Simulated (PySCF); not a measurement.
# H2S3: PBE/STO-3G

What is the vertical ionisation energy of H2S3 at PBE/STO-3G? Input form: a Python script.

The calculation is run with PySCF 2.14.0.

7 further runs of the same task are left out: 1 that didn't finish, 6 set aside as unsound or not needed.

## 1. The molecule

H2S3 has 5 atoms, charge 0, and is taken as a singlet. Geometry: relaxed at GFN2-xTB.

Bond lengths: S1–S2 2.051 Å, S2–S3 2.051 Å, S1–H4 1.338 Å, S3–H5 1.339 Å. Angles: S1–S2–S3 108.2°, S2–S1–H4 98.2°, S2–S3–H5 98.2°.

## 2. The energy at PBE/STO-3G

Contents of run.py:

```python
from pyscf import gto, dft

molecule = gto.M(
    atom='''
S        0.623850       0.138460       1.545950
S        0.177730       0.953140      -0.282180
S       -0.690650      -0.503070      -1.435750
H        1.854960      -0.303010       1.262950
H       -1.965890      -0.285520      -1.090980
''',
    basis='sto-3g',
    verbose=3,
    spin=0,
    max_memory=1860,
)

calc0 = dft.RKS(molecule, xc='pbe')
calc0.conv_tol = 1e-10
calc0.grids.level = 5
calc0.kernel()
if not calc0.converged:
    calc0 = calc0.newton().run(calc0.mo_coeff, calc0.mo_occ)

e_tot = calc0.e_tot
print(f'total energy: {e_tot:.8f} hartree')
```

On the command line:

```sh
OMP_NUM_THREADS=1 python run.py
```

Output:

```text
converged SCF energy = -1181.96315828779
total energy: -1181.96315829 hartree
```

Wall time 1.7 s (1 thread of AMD EPYC 9R45 (Zen 5), shared host); peak memory 0.24 GiB.

## 3. The doublet cation

Contents of run.py:

```python
from pyscf import gto, dft

mol = gto.Mole()
mol.atom = '''
S      1.178906     0.261651     2.921422
S      0.335861     1.801174    -0.533243
S     -1.305139    -0.950665    -2.713174
H      3.505366    -0.572606     2.386630
H     -3.714994    -0.539555    -2.061653
'''
mol.charge = 1
mol.unit = 'bohr'
mol.verbose = 4
mol.max_memory = 1860
mol.basis = 'sto-3g'
mol.spin = 1
mol.build()

myscf = dft.UKS(mol, xc='pbe')
myscf.conv_tol = 1e-10
myscf.grids.level = 5
myscf.kernel()
if not myscf.converged:
    myscf = myscf.newton().run(myscf.mo_coeff, myscf.mo_occ)

e_tot = myscf.e_tot
print('E = %.10f Eh' % e_tot)
```

On the command line:

```sh
OMP_NUM_THREADS=1 python run.py
```

Output:

```text
PySCF version 2.14.0

[INPUT] num. atoms = 5
[INPUT] num. electrons = 49
[INPUT] charge = 1
[INPUT] spin (= nelec alpha-beta = 2S) = 1
[INPUT] symmetry False subgroup None
[INPUT] Mole.unit = bohr
[INPUT] Symbol           X                Y                Z      unit          X                Y                Z       unit  Magmom
[INPUT]  1 S      0.623850189017   0.138459746414   1.545949945880 AA    1.178906000000   0.261651000000   2.921422000000 Bohr   0.0
[INPUT]  2 S      0.177729987237   0.953140233702  -0.282180043483 AA    0.335861000000   1.801174000000  -0.533243000000 Bohr   0.0
[INPUT]  3 S     -0.690649815883  -0.503070253219  -1.435749850061 AA   -1.305139000000  -0.950665000000  -2.713174000000 Bohr   0.0
[INPUT]  4 H      1.854959803134  -0.303010046036   1.262950206898 AA    3.505366000000  -0.572606000000   2.386630000000 Bohr   0.0
[INPUT]  5 H     -1.965890163505  -0.285520210038  -1.090979784425 AA   -3.714994000000  -0.539555000000  -2.061653000000 Bohr   0.0

nuclear repulsion = 196.741835745759
number of shells = 17
number of NR pGTOs = 87
number of NR cGTOs = 29
basis = sto-3g
ecp = {}

******** <class 'pyscf.dft.uks.UKS'> ********
method = UKS
initial guess = minao
damping factor = 0
level_shift factor = 0
DIIS = <class 'pyscf.scf.diis.CDIIS'>
diis_start_cycle = 1
diis_space = 8
diis_damp = 0
SCF conv_tol = 1e-10
SCF conv_tol_grad = None
SCF max_cycles = 50
direct_scf = True
direct_scf_tol = 1e-13
number electrons alpha = 25  beta = 24
XC library pyscf.dft.libxc version 7.0.0
    S. Lehtola, C. Steigemann, M. J.T. Oliveira, and M. A.L. Marques.,  SoftwareX 7, 1–5 (2018)
XC functionals = pbe
[... 96 lines left out ...]
SCF not converged.
SCF energy = -1181.73664300926 after 50 cycles  <S^2> = 0.75129397  2S+1 = 2.0012936
[... 1 line left out ...]
******** <class 'pyscf.soscf.newton_ah.SecondOrderUKS'> ********
method = SecondOrderUKS
initial guess = minao
damping factor = 0
level_shift factor = 0
DIIS = <class 'pyscf.scf.diis.CDIIS'>
diis_start_cycle = 1
diis_space = 8
diis_damp = 0
SCF conv_tol = 1e-10
SCF conv_tol_grad = None
SCF max_cycles = 50
direct_scf = True
direct_scf_tol = 1e-13
number electrons alpha = 25  beta = 24
XC library pyscf.dft.libxc version 7.0.0
    S. Lehtola, C. Steigemann, M. J.T. Oliveira, and M. A.L. Marques.,  SoftwareX 7, 1–5 (2018)
XC functionals = pbe
    J. P. Perdew, K. Burke, and M. Ernzerhof.,  Phys. Rev. Lett. 77, 3865 (1996)
    J. P. Perdew, K. Burke, and M. Ernzerhof.,  Phys. Rev. Lett. 78, 1396 (1997)
    J. P. Perdew, K. Burke, and M. Ernzerhof.,  Phys. Rev. Lett. 77, 3865 (1996)
    J. P. Perdew, K. Burke, and M. Ernzerhof.,  Phys. Rev. Lett. 78, 1396 (1997)
radial grids:
    Treutler-Ahlrichs [JCP 102, 346 (1995); DOI:10.1063/1.469408] (M4) radial grids

becke partition: Becke, JCP 88, 2547 (1988); DOI:10.1063/1.454033
pruning grids: <function nwchem_prune>
grids dens level: 5
symmetrized grids: False
atomic radii adjust function: <function treutler_atomic_radii_adjust>
small_rho_cutoff = 0
******** <class 'pyscf.dft.uks.UKS'> Newton solver flags ********
SCF tol = 1e-10
conv_tol_grad = None
max. SCF cycles = 50
direct_scf = True
direct_scf_tol = 1e-13
max_cycle_inner = 12
max_stepsize = 0.05
ah_start_tol = 1e+09
ah_level_shift = 0
ah_conv_tol = 1e-12
ah_lindep = 1e-14
ah_start_cycle = 1
ah_max_cycle = 40
ah_grad_trust_region = 2.5
kf_interval = 4
kf_trust_region = 5
canonicalization = True
Set conv_tol_grad to 1e-05
[... the frontier-level lines of each cycle are left out ...]
Initial guess E= -1181.73664300926  |g|= 8.27277e-05
macro= 0  E= -1181.73664301949  delta_E= -1.0232e-08  |g|= 8.27277e-05  1 KF 4 JK
macro= 1  E= -1181.73664301948  delta_E= 3.18323e-12  |g|= 9.43826e-07  1 KF 2 JK
Canonicalize SCF orbitals
macro X = 2  E=-1181.73664301948  |g|= 9.43826e-07  total 3 KF 9 JK
converged SCF energy = -1181.73664301948  <S^2> = 0.75129398  2S+1 = 2.0012936
E = -1181.7366430195 Eh
```

Run time: 6.6 s. Hardware: 1 thread of AMD EPYC 9R45 (Zen 5), shared host; peak memory 0.42 GiB.

## 4. Outcome

At PBE/STO-3G:

| quantity | value |
| --- | --- |
| singlet H2S3: total energy | -1181.96316 Eh |
| singlet H2S3: dipole moment | 0.31 D |
| singlet H2S3: HOMO energy | -2.31 eV |
| singlet H2S3: LUMO energy | 2.66 eV |
| singlet H2S3: HOMO–LUMO gap | 4.97 eV |
| doublet cation: total energy | -1181.73664 Eh |
| doublet cation: HOMO energy (highest over α and β) | -10.04 eV |
| doublet cation: LUMO energy (lowest over α and β) | -9.97 eV |
| doublet cation: ⟨S²⟩ | 0.751 |
| vertical ionisation energy (to the doublet cation) | 6.164 eV |

**Reading.** Removing an electron at fixed nuclei costs 6.16 eV (595 kJ/mol). The negative HOMO energy of the first species, 2.31 eV, lies 3.85 eV below that difference. In a minimal basis such a difference can be off by several eV, whatever the method. Mulliken charges (doublet cation) run from +0.09 on H4 to +0.28 on S3; they depend strongly on the basis.
